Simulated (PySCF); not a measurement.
# 1-Hexyne: electronic excitations at several levels of theory, part 2 of 2

PySCF 2.14.0. Atoms count from 0. The steps go on from the part before.

### 6 TDDFT and polarisability: PBE0/6-31G*

The job: settings as JSON, then the geometry in Å.

```
{"job": {"kind": "uv", "xc": "PBE0", "basis": "6-31G*"}, "charge": 0, "multiplicity": 1}
C      3.484270     1.078275    -0.118650
C      2.522954     0.348985    -0.014648
C      1.350828    -0.506887     0.112183
C      0.024555     0.252354     0.040681
C     -1.184971    -0.663832     0.159346
C     -2.509440     0.075351     0.059965
H      4.340788     1.719347    -0.212875
H      1.412065    -1.058477     1.067111
H      1.380697    -1.276138    -0.679561
H     -0.019018     0.813354    -0.908368
H      0.001033     1.010311     0.842005
H     -1.132235    -1.438729    -0.626133
H     -1.134295    -1.209229     1.118572
H     -2.601475     0.838127     0.849768
H     -2.605383     0.593212    -0.907878
H     -3.364714    -0.609985     0.157293
```

Level: TDDFT PBE0/6-31G*, vertical, gas phase, core orbitals frozen in the response.

Standard output:

```text
coarse grid: 12720 points
cycle   1  E = -234.2921929848  dE =  4.601e-01  |g| = 4.277e-01  |ddm| = 3.562e+00
cycle   2  E = -234.3004979865  dE = -8.305e-03  |g| = 3.974e-01  |ddm| = 9.052e-01
cycle   3  E = -234.3431923558  dE = -4.269e-02  |g| = 4.509e-02  |ddm| = 4.167e-01
cycle   4  E = -234.3435322468  dE = -3.399e-04  |g| = 2.723e-02  |ddm| = 6.792e-02
cycle   5  E = -234.3436774261  dE = -1.452e-04  |g| = 1.336e-02  |ddm| = 3.054e-02
cycle   6  E = -234.3437225212  dE = -4.510e-05  |g| = 1.685e-03  |ddm| = 1.264e-02
cycle   7  E = -234.3437232860  dE = -7.648e-07  |g| = 2.962e-04  |ddm| = 2.001e-03
final grid: 120968 points
cycle   8  E = -234.2916945809  dE = -2.666e-05  |g| = 7.438e-03  |ddm| = 2.618e-02
cycle   9  E = -234.2916922346  dE =  2.346e-06  |g| = 8.160e-03  |ddm| = 1.521e-02
cycle  10  E = -234.2917095441  dE = -1.731e-05  |g| = 1.513e-03  |ddm| = 8.037e-03
cycle  11  E = -234.2917101102  dE = -5.661e-07  |g| = 3.510e-04  |ddm| = 1.464e-03
cycle  12  E = -234.2917101401  dE = -2.994e-08  |g| = 8.635e-05  |ddm| = 4.022e-04
cycle  13  E = -234.2917101420  dE = -1.919e-09  |g| = 1.512e-05  |ddm| = 9.335e-05
cycle  14  E = -234.2917101421  dE = -4.889e-11  |g| = 5.201e-06  |ddm| = 1.715e-05
converged SCF energy = -234.2917101421

Static polarisability (au): isotropic 60.078, principal 45.669 49.472 85.094

Singlet excitations
state   eV       nm        f      main configurations
  1   6.7473    183.8   0.00005   H->L 0.63, H-1->L+1 0.33
  2   7.0769    175.2   0.00525   H-1->L 0.50, H->L+1 0.48
  3   7.0918    174.8   0.00105   H-1->L+1 0.65, H->L 0.32
  4   9.0308    137.3   0.09566   H-1->L+2 0.70, H-1->L 0.14, H-1->L+3 0.09
  5   9.0941    136.3   0.00095   H->L+2 0.82, H->L+3 0.13
  6   9.5913    129.3   0.00135   H->L+5 0.57, H->L+3 0.32
  7   9.6062    129.1   0.02120   H-1->L+5 0.53, H-1->L+3 0.38
  8   9.7883    126.7   0.00142   H-2->L 0.90
  9   9.8152    126.3   0.24642   H-1->L+3 0.21, H->L+4 0.21, H-1->L+5 0.16
 10   9.8696    125.6   0.00271   H->L+3 0.52, H->L+5 0.37

Triplet excitations (Tamm-Dancoff, eV): 5.3191 5.9140 5.9193 6.7806
```

It took 12 s on 1 thread of Arm Neoverse V1, shared host; peak memory 0.53 GiB.

This run: HOMO -7.27 eV, LUMO 1.79 eV; lowest singlet 6.75 eV.

### 7 TDDFT and polarisability: PBE0/def2-SVP

The job, as its differences from that of step 6:

```diff
@@ -1,2 +1,2 @@
-{"job": {"kind": "uv", "xc": "PBE0", "basis": "6-31G*"}, "charge": 0, "multiplicity": 1}
+{"job": {"kind": "uv", "xc": "PBE0", "basis": "def2-SVP"}, "charge": 0, "multiplicity": 1}
 C      3.484270     1.078275    -0.118650
```

Method: TDDFT PBE0/def2-SVP, vertical, gas phase, core orbitals frozen in the response.

Standard output:

```text
coarse grid: 12720 points
cycle   1  E = -234.0511858654  dE =  4.106e-01  |g| = 3.831e-01  |ddm| = 3.981e+00
cycle   2  E = -234.0573024561  dE = -6.117e-03  |g| = 3.620e-01  |ddm| = 9.075e-01
cycle   3  E = -234.0930320664  dE = -3.573e-02  |g| = 4.396e-02  |ddm| = 4.185e-01
cycle   4  E = -234.0933000367  dE = -2.680e-04  |g| = 3.012e-02  |ddm| = 6.971e-02
cycle   5  E = -234.0934941014  dE = -1.941e-04  |g| = 1.277e-02  |ddm| = 3.241e-02
cycle   6  E = -234.0935350164  dE = -4.091e-05  |g| = 1.827e-03  |ddm| = 1.262e-02
cycle   7  E = -234.0935359391  dE = -9.227e-07  |g| = 2.821e-04  |ddm| = 2.294e-03
final grid: 120968 points
cycle   8  E = -234.1312075930  dE = -2.673e-05  |g| = 7.026e-03  |ddm| = 3.204e-02
cycle   9  E = -234.1312044301  dE =  3.163e-06  |g| = 7.877e-03  |ddm| = 1.550e-02
cycle  10  E = -234.1312208027  dE = -1.637e-05  |g| = 1.409e-03  |ddm| = 8.384e-03
cycle  11  E = -234.1312212970  dE = -4.944e-07  |g| = 3.173e-04  |ddm| = 1.383e-03
cycle  12  E = -234.1312213214  dE = -2.442e-08  |g| = 7.947e-05  |ddm| = 3.729e-04
cycle  13  E = -234.1312213231  dE = -1.656e-09  |g| = 1.349e-05  |ddm| = 9.621e-05
cycle  14  E = -234.1312213231  dE = -3.979e-11  |g| = 4.269e-06  |ddm| = 1.605e-05
converged SCF energy = -234.1312213231

Static polarisability (au): isotropic 63.129, principal 48.169 53.079 88.141

Singlet excitations
state   eV       nm        f      main configurations
  1   6.7013    185.0   0.00002   H->L 0.55, H-1->L+1 0.32, H->L+2 0.10
  2   7.0076    176.9   0.00469   H->L+1 0.47, H-1->L 0.44
  3   7.0224    176.6   0.00099   H-1->L+1 0.65, H->L 0.28
  4   8.3896    147.8   0.06184   H-1->L+2 0.52, H-1->L 0.30, H-1->L+3 0.11
  5   8.4151    147.3   0.00017   H->L+2 0.65, H->L+3 0.17, H->L 0.16
  6   9.0608    136.8   0.00164   H->L+3 0.72, H->L+2 0.17
  7   9.0635    136.8   0.00928   H-1->L+3 0.71, H-1->L+2 0.20
  8   9.1687    135.2   0.00110   H->L+6 0.73, H->L+5 0.20
  9   9.1930    134.9   0.03942   H-1->L+6 0.58, H-1->L+5 0.18, H->L+4 0.16
 10   9.2245    134.4   0.06090   H->L+4 0.64, H-1->L+6 0.16

Triplet excitations (Tamm-Dancoff, eV): 5.3165 5.8915 5.8978 6.7335
```

It took 16 s on 1 thread of Arm Neoverse V1, shared host; peak memory 0.65 GiB.

In short: HOMO -7.53 eV, LUMO 1.36 eV; lowest singlet 6.70 eV.

### 8 Excited states and response: PBE0/def2-TZVP

The job, as its differences from that of step 7:

```diff
@@ -1,2 +1,2 @@
-{"job": {"kind": "uv", "xc": "PBE0", "basis": "def2-SVP"}, "charge": 0, "multiplicity": 1}
+{"job": {"kind": "uv", "xc": "PBE0", "basis": "def2-TZVP"}, "charge": 0, "multiplicity": 1}
 C      3.484270     1.078275    -0.118650
```

Level: TDDFT PBE0/def2-TZVP, vertical, gas phase, core orbitals frozen in the response.

Standard output:

```text
coarse grid: 12720 points
cycle   1  E = -234.3420615262  dE =  4.447e-01  |g| = 4.427e-01  |ddm| = 3.478e+00
cycle   2  E = -234.3429604030  dE = -8.989e-04  |g| = 4.412e-01  |ddm| = 9.368e-01
cycle   3  E = -234.3941241695  dE = -5.116e-02  |g| = 4.210e-02  |ddm| = 5.017e-01
cycle   4  E = -234.3943956160  dE = -2.714e-04  |g| = 2.576e-02  |ddm| = 4.969e-02
cycle   5  E = -234.3945359590  dE = -1.403e-04  |g| = 1.085e-02  |ddm| = 2.357e-02
cycle   6  E = -234.3945622940  dE = -2.634e-05  |g| = 3.044e-03  |ddm| = 8.049e-03
cycle   7  E = -234.3945646353  dE = -2.341e-06  |g| = 3.552e-04  |ddm| = 2.789e-03
final grid: 120968 points
cycle   8  E = -234.3807533733  dE = -6.381e-05  |g| = 7.435e-03  |ddm| = 1.450e-01
cycle   9  E = -234.3807501129  dE =  3.260e-06  |g| = 8.166e-03  |ddm| = 1.526e-02
cycle  10  E = -234.3807669668  dE = -1.685e-05  |g| = 1.295e-03  |ddm| = 7.058e-03
cycle  11  E = -234.3807673158  dE = -3.490e-07  |g| = 5.640e-04  |ddm| = 1.039e-03
cycle  12  E = -234.3807673887  dE = -7.295e-08  |g| = 1.493e-04  |ddm| = 4.252e-04
cycle  13  E = -234.3807673944  dE = -5.657e-09  |g| = 2.040e-05  |ddm| = 1.565e-04
cycle  14  E = -234.3807673945  dE = -9.157e-11  |g| = 5.149e-06  |ddm| = 3.132e-05
converged SCF energy = -234.3807673945

Static polarisability (au): isotropic 71.254, principal 55.730 61.497 96.535

Singlet excitations
state   eV       nm        f      main configurations
  1   6.5729    188.6   0.00000   H->L 0.39, H-1->L+1 0.29, H->L+2 0.26
  2   6.8334    181.4   0.00476   H->L+1 0.45, H-1->L 0.33, H-1->L+2 0.17
  3   6.8492    181.0   0.00057   H-1->L+1 0.67, H->L 0.19, H->L+2 0.10
  4   7.7623    159.7   0.04162   H-1->L 0.52, H-1->L+2 0.23, H-1->L+3 0.18
  5   7.7794    159.4   0.00401   H->L 0.37, H->L+2 0.34, H->L+3 0.27
  6   8.3812    147.9   0.00097   H-1->L+3 0.45, H->L+3 0.20, H-1->L+2 0.18
  7   8.3826    147.9   0.00130   H->L+3 0.43, H-1->L+3 0.21, H->L+2 0.20
  8   8.6324    143.6   0.00463   H->L+6 0.77, H->L+4 0.16
  9   8.6566    143.2   0.01176   H-1->L+6 0.73, H-1->L+4 0.19
 10   8.8058    140.8   0.15148   H->L+5 0.56, H->L+1 0.14, H->L+4 0.14

Triplet excitations (Tamm-Dancoff, eV): 5.2794 5.8042 5.8107 6.6040
```

It took 40 s on 1 thread of Arm Neoverse V1, shared host; peak memory 0.96 GiB.

In short: HOMO -7.59 eV, LUMO 0.93 eV; lowest singlet 6.57 eV.

### 9 Comparing the runs: electronic excitations

Excitations and ground-state properties, with basis size and wall time:

| run | lowest singlet (eV) | brightest (eV) | f | gap (eV) | α (Å³) | μ (D) | functions | time |
| --- | --- | --- | --- | --- | --- | --- | --- | --- |
| CAM-B3LYP/def2-SVPD | 6.52 | 8.79 | 0.064 | 10.35 | 10.78 | 0.91 | 200 | 2 min |
| wB97X-D/def2-SVPD | 6.60 | 9.11 | 0.158 | 11.86 | 10.82 | 0.93 | 200 | 2 min |
| LC-wPBE/def2-SVPD | 6.59 | 9.65 | 0.379 | 12.88 | 10.48 | 0.90 | 200 | 1.8 min |
| PBE0/6-31G* | 6.75 | 9.82 | 0.246 | 9.06 | 8.90 | 0.81 | 104 | 12 s |
| PBE0/def2-SVP | 6.70 | 8.39 | 0.062 | 8.89 | 9.35 | 0.88 | 134 | 16 s |
| PBE0/def2-TZVP | 6.57 | 8.81 | 0.151 | 8.53 | 10.56 | 0.97 | 246 | 40 s |

Measured dipole: 0.83 D (gas; NIST CCCBDB Release 22 (SRD 101), experimental dipoles).

Measured polarisability: 10.90 Å³ (gas; NIST CCCBDB Release 22 (SRD 101), experimental polarizabilities).

### 10 Results

What follows sums up all 2 parts.

| quantity | value |
| --- | --- |
| rotational constants (main isotopes) | 15.04, 1.32, 1.25 GHz |
| lowest singlet (CAM-B3LYP/def2-SVPD) | 6.52 eV (190 nm), f = 0.000 |
| brightest single state of those computed | state 10, 8.79 eV, f = 0.064 |
| lowest triplet | 5.36 eV |
| vertical ionisation energy (ΔSCF) | 10.03 eV |
| range of the lowest singlet | 6.52 to 6.75 eV |

In words: Single values in the summary come from the first run of each kind that ended normally (CAM-B3LYP/def2-SVPD), which need not be the best level. Relaxing lowered the energy by 0.937 eV in 5 steps; the close pair that moved most is C2–C3, from 1.401 to 1.530 Å. The first singlet state (HOMO→LUMO+4 0.39, HOMO−1→LUMO+3 0.26) lies at 6.52 eV and is dark; of the 10 states computed, the strongest absorption comes from state 10 at 8.79 eV (the last computed, so partners may be missing). The lowest triplet lies 1.16 eV below the lowest singlet (triplets in Tamm-Dancoff, singlets in full TDDFT). The orbital energy would give 9.01 eV for ionisation, ΔSCF gives 10.03 eV. The dipole moment, 0.91 D, compares with 0.83 D measured (one conformer here). The polarisability is 1 % below the measured 10.90 Å³. The lowest singlet runs from 6.52 eV (CAM-B3LYP/def2-SVPD) to 6.75 eV (PBE0/6-31G*), while the orbital gap spans 8.53 to 12.88 eV. The lowest state need not be the same one in every run. For the measured dipole, PBE0/6-31G* misses least (0.02 D, 12 s) and PBE0/def2-TZVP most (0.14 D, 40 s). For the measured polarisability, wB97X-D/def2-SVPD misses least (0.08 Å³, 2 min) and PBE0/6-31G* most (2.00 Å³, 12 s). One molecule ranks no method: errors cancel, and vibration and temperature are missing from all runs.
